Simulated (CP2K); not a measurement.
**CH3Cl (chloromethane): wB97X/def2-TZVPP**

What is the energy change on altering one bond length of CH3Cl (chloromethane) at wB97X/def2-TZVPP? 

The results are computed with CP2K 2026.2.

**What was measured.**

NIST CCCBDB quotes, for the gas: dipole moment 1.87 D.

The runs below are set against these values where they give the same quantity.

## Step 1: The system as given

CH3Cl: 5 atoms, total charge 0, spin state singlet. As SMILES, `CCl`. Geometry: relaxed at PBE0-D4/def2-TZVP.

Bond lengths: C1–Cl2 1.773 Å, C1–H3 1.087 Å, C1–H4 1.088 Å, C1–H5 1.088 Å. Angles: Cl2–C1–H3 108.7°, Cl2–C1–H4 108.7°, Cl2–C1–H5 108.6°, H3–C1–H4 110.3°, H3–C1–H5 110.3°, H4–C1–H5 110.3°.

## Step 2: The energy at wB97X/def2-TZVPP

qs.inp

```
&FORCE_EVAL
  METHOD QS
  &DFT
    BASIS_SET_FILE_NAME ./def2_tzvpp.basis
    POTENTIAL_FILE_NAME POTENTIAL
    &QS
      METHOD GAPW
      EPS_DEFAULT 1.0E-10
    &END QS
    &MGRID
      CUTOFF 280
      REL_CUTOFF 50
      NGRIDS 4
    &END MGRID
    &POISSON
      PERIODIC NONE
      POISSON_SOLVER MULTIPOLE
    &END POISSON
    &SCF
      SCF_GUESS ATOMIC
      EPS_SCF 1.0E-07
      MAX_SCF 80
      ADDED_MOS 5
      &DIAGONALIZATION
        ALGORITHM STANDARD
      &END DIAGONALIZATION
      &MIXING
        METHOD DIRECT_P_MIXING
        ALPHA 0.4
      &END MIXING
    &END SCF
    &XC
      &XC_FUNCTIONAL
        &HYB_GGA_XC_WB97X
        &END HYB_GGA_XC_WB97X
      &END XC_FUNCTIONAL
      &HF
        FRACTION 1.0
        &SCREENING
          EPS_SCHWARZ 1.0E-10
        &END SCREENING
        &INTERACTION_POTENTIAL
          POTENTIAL_TYPE MIX_CL
          SCALE_COULOMB 0.157706
          SCALE_LONGRANGE 0.842294
          OMEGA 0.3
        &END INTERACTION_POTENTIAL
        &MEMORY
          MAX_MEMORY 1050
        &END MEMORY
      &END HF
    &END XC
    &PRINT
      &MOMENTS
        PERIODIC F
        REFERENCE COM
        MAX_MOMENT 1
      &END MOMENTS
      &MO ON
        ENERGIES T
        OCCUPATION_NUMBERS T
        NDIGITS 6
        &EACH
          QS_SCF 0
        &END EACH
        ADD_LAST NUMERIC
      &END MO
      &LOWDIN ON
      &END LOWDIN
      &HIRSHFELD OFF
      &END HIRSHFELD
    &END PRINT
  &END DFT
  &SUBSYS
    &CELL
      ABC 9.3 8.7 8.6
      PERIODIC NONE
    &END CELL
    &COORD
      C     -0.120900     0.010000     0.051300
      Cl     1.469400    -0.290800    -0.672500
      H     -0.284800    -0.715400     0.844700
      H     -0.880000    -0.097100    -0.720100
      H     -0.133800     1.019700     0.455100
    &END COORD
    &TOPOLOGY
      &CENTER_COORDINATES
      &END CENTER_COORDINATES
    &END TOPOLOGY
    &KIND C
      BASIS_SET def2-TZVPP
      POTENTIAL ALL
      LEBEDEV_GRID 194
      RADIAL_GRID 100
    &END KIND
    &KIND Cl
      BASIS_SET def2-TZVPP
      POTENTIAL ALL
      LEBEDEV_GRID 194
      RADIAL_GRID 100
    &END KIND
    &KIND H
      BASIS_SET def2-TZVPP
      POTENTIAL ALL
      LEBEDEV_GRID 194
      RADIAL_GRID 100
    &END KIND
  &END SUBSYS
&END FORCE_EVAL

&GLOBAL
  PROJECT qs
  RUN_TYPE ENERGY
  PRINT_LEVEL MEDIUM
&END GLOBAL
```

On the command line:

```bash
$ OMP_NUM_THREADS=1 cp2k.psmp -i qs.inp > qs.out 2>&1
```

Standard output:

```text
CP2K| version string:                                       CP2K version 2026.2
[...]
 GLOBAL| Method name                                                        CP2K
[...]
 GLOBAL| Run type                                                         ENERGY
[...]
 DFT| Spin restricted Kohn-Sham (RKS) calculation                            RKS
 DFT| Multiplicity                                                             1
[...]
 DFT| Charge                                                                   0
[...]
 FUNCTIONAL| HYB_GGA_XC_WB97X:
[...]
 QS| Method:                                                                GAPW
[...]
 QS| Density cutoff [a.u.]:                                                140.0
[...]
 QS| Relative density cutoff [a.u.]:                                        25.0
[...]
                             - Atoms:                                          5
[...]
                             - Spherical basis functions:                    115
[...]
 Number of electrons:                                                         26
[...]
     1 P_Mix/Diag. 0.40E+00    7.4     0.35432802      -500.3681176241 -5.00E+02
[...]
    14 DIIS/Diag.  0.27E-07    1.2     0.00000005      -500.1258697955  3.41E-13
  *** SCF run converged in    14 steps ***
[...]
  Overlap energy of the core charge distribution:               0.00000282259258
  Self energy of the core charge distribution:               -232.18659489236862
  Core Hamiltonian energy:                                   -271.42852862850998
  Hartree energy:                                              62.71561434539796
  Exchange-correlation energy:                                 -4.71106153670998
  Hartree-Fock Exchange energy:                                -8.80714542828366
[...]
                     Mulliken Population Analysis
 #  Atom  Element  Kind  Atomic population                           Net charge
       1     C        1          6.225482                             -0.225482
       2     Cl       2         17.145643                             -0.145643
       3     H        3          0.876398                              0.123602
       4     H        3          0.876408                              0.123592
       5     H        3          0.876069                              0.123931
 # Total charge                             26.000000                  0.000000
[...]
  Dipole moment [Debye]
    X= -0.1755968E+01 Y=  0.3353517E+00 Z=  0.8041760E+00  Total=      1.9602508
 ENERGY| Total FORCE_EVAL ( QS ) energy [hartree]           -500.125869795479957
[...]
```

It took 24 s on 1 thread of Arm Neoverse V1, shared host; peak memory 0.57 GiB.

## Step 3: The distorted shape, same level

molecule.xyz

```xyz
5

C     -0.038947     0.372715    -0.345416
Cl     1.551353     0.071915    -1.069216
H     -0.284800    -0.715400     0.844700
H     -0.798047     0.265615    -1.116816
H     -0.051847     1.382415     0.058384
```

mol.inp

```
&FORCE_EVAL
   METHOD QUICKSTEP
   &DFT
      BASIS_SET_FILE_NAME ./def2_tzvpp.basis
      POTENTIAL_FILE_NAME POTENTIAL
      CHARGE 0
      MULTIPLICITY 1
      &QS
         METHOD GAPW
         EPS_DEFAULT 1.0E-10
      &END
      &MGRID
         CUTOFF 280
         REL_CUTOFF 50
         NGRIDS 4
      &END
      &POISSON
         PERIODIC NONE
         POISSON_SOLVER MULTIPOLE
      &END
      &SCF
         SCF_GUESS ATOMIC
         EPS_SCF 1.0E-07
         MAX_SCF 150
         ADDED_MOS 5
         &DIAGONALIZATION
            ALGORITHM STANDARD
         &END
         &MIXING
            METHOD DIRECT_P_MIXING
            ALPHA 0.4
         &END
      &END
      &XC
         &XC_FUNCTIONAL
            &HYB_GGA_XC_WB97X
            &END
         &END
         &HF
            FRACTION 1.0
            &SCREENING
               EPS_SCHWARZ 1.0E-10
               SCREEN_ON_INITIAL_P F
            &END
            &INTERACTION_POTENTIAL
               POTENTIAL_TYPE MIX_CL
               SCALE_COULOMB 0.157706
               SCALE_LONGRANGE 0.842294
               OMEGA 0.3
            &END
            &MEMORY
               MAX_MEMORY 1050
            &END
         &END
      &END
      &PRINT
         &MOMENTS
            PERIODIC F
            REFERENCE COM
            MAX_MOMENT 1
         &END
         &MO ON
            ENERGIES T
            OCCUPATION_NUMBERS T
            NDIGITS 6
            &EACH
               QS_SCF 0
            &END
            ADD_LAST NUMERIC
         &END
         &LOWDIN ON
         &END
         &HIRSHFELD OFF
         &END
      &END
   &END
   &SUBSYS
      &CELL
         ABC [angstrom] 9.3 9.1 9
         PERIODIC NONE
      &END
      &TOPOLOGY
         COORD_FILE_NAME molecule.xyz
         COORD_FILE_FORMAT XYZ
         &CENTER_COORDINATES
         &END
      &END
      &KIND C
         BASIS_SET def2-TZVPP
         POTENTIAL ALL
         LEBEDEV_GRID 194
         RADIAL_GRID 100
      &END
      &KIND Cl
         BASIS_SET def2-TZVPP
         POTENTIAL ALL
         LEBEDEV_GRID 194
         RADIAL_GRID 100
      &END
      &KIND H
         BASIS_SET def2-TZVPP
         POTENTIAL ALL
         LEBEDEV_GRID 194
         RADIAL_GRID 100
      &END
   &END
&END
&GLOBAL
   PROJECT mol
   RUN_TYPE ENERGY
   PRINT_LEVEL MEDIUM
&END
```

On the command line:

```bash
$ OMP_NUM_THREADS=1 cp2k.psmp -i mol.inp > mol.out 2>&1
```

Standard output:

```text
CP2K| version string:                                       CP2K version 2026.2
[...]
 GLOBAL| Method name                                                        CP2K
[...]
 GLOBAL| Run type                                                         ENERGY
[...]
 DFT| Spin restricted Kohn-Sham (RKS) calculation                            RKS
 DFT| Multiplicity                                                             1
[...]
 DFT| Charge                                                                   0
[...]
 FUNCTIONAL| HYB_GGA_XC_WB97X:
[...]
 QS| Method:                                                                GAPW
[...]
 QS| Density cutoff [a.u.]:                                                140.0
[...]
 QS| Relative density cutoff [a.u.]:                                        25.0
[...]
                             - Atoms:                                          5
[...]
                             - Spherical basis functions:                    115
[...]
 Number of electrons:                                                         26
[...]
     1 P_Mix/Diag. 0.40E+00    7.3     0.31706459      -500.1260796933 -5.00E+02
[...]
    15 DIIS/Diag.  0.75E-07    1.3     0.00000008      -500.0467305065 -1.31E-12
  *** SCF run converged in    15 steps ***
[...]
  Overlap energy of the core charge distribution:               0.00000188527098
  Self energy of the core charge distribution:               -232.18659489236862
  Core Hamiltonian energy:                                   -271.75751940475186
  Hartree energy:                                              63.01397502472561
  Exchange-correlation energy:                                 -4.60755668741974
  Hartree-Fock Exchange energy:                                -8.76798066148095
[...]
                     Mulliken Population Analysis
 #  Atom  Element  Kind  Atomic population                           Net charge
       1     C        1          6.241133                             -0.241133
       2     Cl       2         17.110182                             -0.110182
       3     H        3          0.936017                              0.063983
       4     H        3          0.856300                              0.143700
       5     H        3          0.856368                              0.143632
 # Total charge                             26.000000                 -0.000000
[...]
  Dipole moment [Debye]
    X= -0.1467929E+01 Y=  0.5539119E+00 Z=  0.4106115E+00  Total=      1.6218002
 ENERGY| Total FORCE_EVAL ( QS ) energy [hartree]           -500.046730506537244
[...]
```

It took 26 s on 1 thread of Arm Neoverse V1, shared host; peak memory 0.6 GiB.

## Step 4: Outcome

Level: wB97X/def2-TZVPP.

| quantity | value |
| --- | --- |
| first shape: total energy | -500.12587 Eh |
| first shape: dipole moment | 1.96 D |
| first shape: HOMO energy | -10.90 eV |
| first shape: LUMO energy | 3.12 eV |
| first shape: HOMO–LUMO gap | 14.03 eV |
| distorted shape: total energy | -500.04673 Eh |
| distorted shape: dipole moment | 1.62 D |
| distorted shape: HOMO energy | -10.54 eV |
| distorted shape: LUMO energy | 1.39 eV |
| distorted shape: HOMO–LUMO gap | 11.93 eV |
| energy change with the C1–H3 bond stretched from 1.087 to 1.631 Å | 2.153 eV |

**Reading.** With the C1–H3 bond stretched from 1.087 to 1.631 Å the energy rises by 2.15 eV (50 kcal/mol). The first shape isn't relaxed at this level, so the change isn't measured from a minimum. Experiment gives 1.87 D for the dipole moment (NIST CCCBDB), so the computed value is 0.09 D (5 %) too high.
